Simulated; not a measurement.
# Si2F+ (singlet): correlated methods under varied settings, part 2 of 2

Gaussian basis; the settings change from run to run. The steps go on from the part before.

## (9) CCSD(T)/cc-pVDZ

The input, in.yaml:

```yaml
crystal:
  periodic: [false, false, false]
  atoms:
    - {symbol: F, position_ang: [0.000000, 0.000000, -1.771600]}
    - {symbol: Si, position_ang: [0.000000, 0.000000, -0.179400]}
    - {symbol: Si, position_ang: [0.000000, 0.000000, 1.951000]}
basis:
  gaussian: {orbitals: cc-pVDZ}
total_charge: 1
magnetization: {spin_polarized: false}
hamiltonian: {xc: {name: PBE}, pseudopotentials: {relativity: scalar}}
correlation: {method: ccsd_t, electrons: outside_noble_gas}
```

Launch:

```console
$ dft run in.yaml --threads 1 --pin off --events-out ev --progress --plain --max-ram 2393MiB
```

Log:

```text
Functional definition: PBE
  name "PBE"
  cite "Perdew, Burke & Ernzerhof, Phys. Rev. Lett. 77, 3865 (1996) doi:10.1103/PhysRevLett.77.3865"
  parent pbe
  parameter kappa = 0.804
  parameter beta = 0.06672455060314922
  exchange = pbe_x(kappa = kappa, mu = beta*pi^2/3)
  correlation = pbe_c(beta = beta)
499 factors; integrals over basis functions are off by at most 8.6e-4 eV
mean field evaluation 1: about -18467.2967 eV, gradient 8.7e1 eV
mean field evaluation 2: about -18467.2922 eV, gradient 8.7e1 eV
mean field evaluation 4: about -18479.0805 eV, gradient 2.5e1 eV
mean field evaluation 8: about -18482.2164 eV, gradient 2.8e0 eV
mean field evaluation 16: about -18482.2436 eV, gradient 1.5e-2 eV
mean field evaluation 32: about -18482.2436 eV, gradient 1.1e-6 eV
mean field evaluation 64: about -18358.7388 eV, gradient 9.8e1 eV
mean field -18482.24355046 eV, -679.2099227649 hartree, gradient 1.2e-6 eV, S^2 0.000000; 3 other end points of the search recorded, 0 dependent functions left out; unrestricted orbitals would lower it
unrestricted determinant -18452.71300758 eV, -678.1246953306 hartree, S^2 1.0168
11 core orbitals not correlated: weight in the atoms' cores, before any rotation towards them, 1.000 or more for the frozen orbitals, at most 0.000 for the correlated occupied ones
reference -18450.82938849 eV, -678.0554736056 hartree; 7, 7 occupied and 32, 32 virtual orbitals, 499 factors
second order -9.80708421 eV of doubles, -0.62019935 eV of singles
cycle   1  -9.76023629 eV  change    6.3e-1 eV  update   1.5e-1
cycle   2  -10.25372139 eV  change   -4.9e-1 eV  update   8.7e-2
cycle   3  -10.42732602 eV  change   -1.7e-1 eV  update   2.4e-2
cycle   4  -10.44333515 eV  change   -1.6e-2 eV  update   1.2e-2
cycle   5  -10.44551178 eV  change   -2.2e-3 eV  update   7.3e-3
cycle   6  -10.45018152 eV  change   -4.7e-3 eV  update   4.9e-3
cycle   7  -10.45071610 eV  change   -5.3e-4 eV  update   3.2e-3
cycle   8  -10.45021946 eV  change    5.0e-4 eV  update   1.5e-3
cycle   9  -10.45089827 eV  change   -6.8e-4 eV  update   5.5e-4
cycle  10  -10.45081254 eV  change    8.6e-5 eV  update   2.0e-4
cycle  11  -10.45065444 eV  change    1.6e-4 eV  update   9.2e-5
cycle  12  -10.45069361 eV  change   -3.9e-5 eV  update   3.9e-5
cycle  13  -10.45068248 eV  change    1.1e-5 eV  update   1.3e-5
perturbative correction -0.43729718 eV, -0.0160703751 hartree
Total energy: -18461.71736815 eV, -678.4555994782 hartree
Relativity: scalar
```

Run time: 2.8 s. Hardware: 1 thread of Arm Neoverse V2, shared host.

From the report: correlation -10.8880 eV; T1 0.021; largest double amplitude 0.14. The orbitals are Kohn-Sham ones, so correlation energy and T1 don't compare with those on Hartree-Fock orbitals.

## (10) CCSD/cc-pVDZ

Changes to in.yaml since step 9:

```diff
@@ -10,3 +10,4 @@
 magnetization: {spin_polarized: false}
-hamiltonian: {xc: {name: PBE}, pseudopotentials: {relativity: scalar}}
-correlation: {method: ccsd_t, electrons: outside_noble_gas}
+hamiltonian: {xc: {name: r2SCAN}}
+correlation: {method: ccsd, electrons: outside_noble_gas}
+accuracy: high
```

The command is unchanged.

Log:

```text
Functional definition: r2SCAN
  name "r2SCAN"
  cite "Furness, Kaplan, Ning, Perdew & Sun, J. Phys. Chem. Lett. 11, 8208 (2020) doi:10.1021/acs.jpclett.0c02405"
  cite "Furness, Kaplan, Ning, Perdew & Sun, J. Phys. Chem. Lett. 11, 9248 (2020) doi:10.1021/acs.jpclett.0c03077"
  parent r2scan
  parameter k0 = 0.174
  parameter k1 = 0.065
  parameter a1 = 4.9479
  exchange = r2scan_x(k0 = k0, k1 = k1, a1 = a1)
  correlation = r2scan_c
961 factors; integrals over basis functions are off by at most 3.0e-9 eV
mean field evaluation 1: about -18445.1014 eV, gradient 8.1e1 eV
mean field evaluation 2: about -18445.0727 eV, gradient 8.1e1 eV
mean field evaluation 4: about -18456.8727 eV, gradient 1.6e1 eV
mean field evaluation 8: about -18458.1382 eV, gradient 1.6e0 eV
mean field evaluation 16: about -18458.0846 eV, gradient 1.3e-2 eV
mean field evaluation 32: about -18458.0841 eV, gradient 4.1e-3 eV
mean field evaluation 64: about -18325.4603 eV, gradient 1.1e2 eV
mean field evaluation 96: about -18458.0841 eV, gradient 5.7e-8 eV
mean field -18458.08410629 eV, -678.3220795674 hartree, gradient 5.7e-8 eV, S^2 0.000000; 3 other end points of the search recorded, 0 dependent functions left out; unrestricted orbitals would lower it
unrestricted determinant -18420.96153424 eV, -676.9578502070 hartree, S^2 1.0169
11 core orbitals not correlated: weight in the atoms' cores, before any rotation towards them, 1.000 or more for the frozen orbitals, at most 0.000 for the correlated occupied ones
reference -18419.37510736 eV, -676.8995500946 hartree; 7, 7 occupied and 32, 32 virtual orbitals, 961 factors
second order -9.63935710 eV of doubles, -0.42087467 eV of singles
cycle   1  -9.60214132 eV  change    4.4e-1 eV  update   1.4e-1
cycle   2  -10.04555408 eV  change   -4.4e-1 eV  update   7.7e-2
cycle   3  -10.21120140 eV  change   -1.7e-1 eV  update   2.4e-2
cycle   4  -10.22238793 eV  change   -1.1e-2 eV  update   1.1e-2
cycle   5  -10.22326433 eV  change   -8.8e-4 eV  update   7.2e-3
cycle   6  -10.22768824 eV  change   -4.4e-3 eV  update   4.8e-3
cycle   7  -10.22838278 eV  change   -6.9e-4 eV  update   3.1e-3
cycle   8  -10.22796871 eV  change    4.1e-4 eV  update   1.4e-3
cycle   9  -10.22873704 eV  change   -7.7e-4 eV  update   5.0e-4
cycle  10  -10.22872875 eV  change    8.3e-6 eV  update   1.8e-4
cycle  11  -10.22859460 eV  change    1.3e-4 eV  update   8.1e-5
cycle  12  -10.22863252 eV  change   -3.8e-5 eV  update   3.5e-5
cycle  13  -10.22862987 eV  change    2.6e-6 eV  update   1.2e-5
cycle  14  -10.22864206 eV  change   -1.2e-5 eV  update   5.1e-6
cycle  15  -10.22864374 eV  change   -1.7e-6 eV  update   1.9e-6
cycle  16  -10.22864604 eV  change   -2.3e-6 eV  update   8.0e-7
cycle  17  -10.22864591 eV  change    1.3e-7 eV  update   4.2e-7
cycle  18  -10.22864621 eV  change   -3.0e-7 eV  update   2.6e-7
cycle  19  -10.22864620 eV  change    1.8e-8 eV  update   1.6e-7
cycle  20  -10.22864627 eV  change   -7.9e-8 eV  update   1.3e-7
cycle  21  -10.22864637 eV  change   -9.7e-8 eV  update   1.0e-7
cycle  22  -10.22864638 eV  change   -1.2e-8 eV  update   6.4e-8
cycle  23  -10.22864599 eV  change    4.0e-7 eV  update   1.5e-7
cycle  24  -10.22864611 eV  change   -1.2e-7 eV  update   8.6e-8
cycle  25  -10.22864614 eV  change   -2.9e-8 eV  update   2.7e-8
cycle  26  -10.22864614 eV  change   8.7e-10 eV  update   1.1e-8
cycle  27  -10.22864614 eV  change   6.0e-10 eV  update   5.0e-9
cycle  28  -10.22864614 eV  change  -7.6e-10 eV  update   1.9e-9
cycle  29  -10.22864614 eV  change   3.5e-10 eV  update  8.7e-10
Total energy: -18429.60375350 eV, -677.2754459069 hartree
```

Wall time 16 s (1 thread of Arm Neoverse V2, shared host).

From the report: correlation -10.2286 eV; T1 0.015; largest double amplitude 0.14. The orbitals are Kohn-Sham ones, so correlation energy and T1 don't compare with those on Hartree-Fock orbitals.

## (11) The runs in one table

 † marks a result that the program doubts.

```
                                            level         correlated  functions  energy (eV)    time
                                    HF/def2-mTZVP                            63  -18421.0487  0.57 s
                              CCSD on RHF/cc-pVDZ  outside noble gas         50  -18429.7369   1.1 s
  CCSD(T) on RHF/STO-3G (beside a point charge) †  outside noble gas         23  -18207.8711  0.48 s
                           CCSD on RHF/def2-mTZVP            valence         63  -18430.7770   1.7 s
                             BCCD on RHF/STO-3G †            valence         23  -18205.8073  0.39 s
                           MP2 on RHF/aug-cc-pVDZ  outside noble gas         77  -18429.8888     3 s
                              BCCD on RHF/cc-pVDZ  outside noble gas         50  -18429.6974   1.2 s
CCSD(T)/cc-pVDZ (on PBE orbitals, relativity set)  outside noble gas         50  -18461.7174   2.8 s
                CCSD/cc-pVDZ (on r2SCAN orbitals)  outside noble gas         50  -18429.6038    16 s
```

## (12) Outcome

What follows sums up all 2 parts.

```
quantity                                    value
    runs                                        9
quickest             BCCD on RHF/STO-3G †, 0.39 s
 slowest  CCSD/cc-pVDZ (on r2SCAN orbitals), 16 s
```

Total energies in different bases, with other cores or another treatment of relativity can't be set against each other. CCSD/cc-pVDZ (on r2SCAN orbitals) took 41 times as long as BCCD on RHF/STO-3G †; the jobs differ in more than the method.
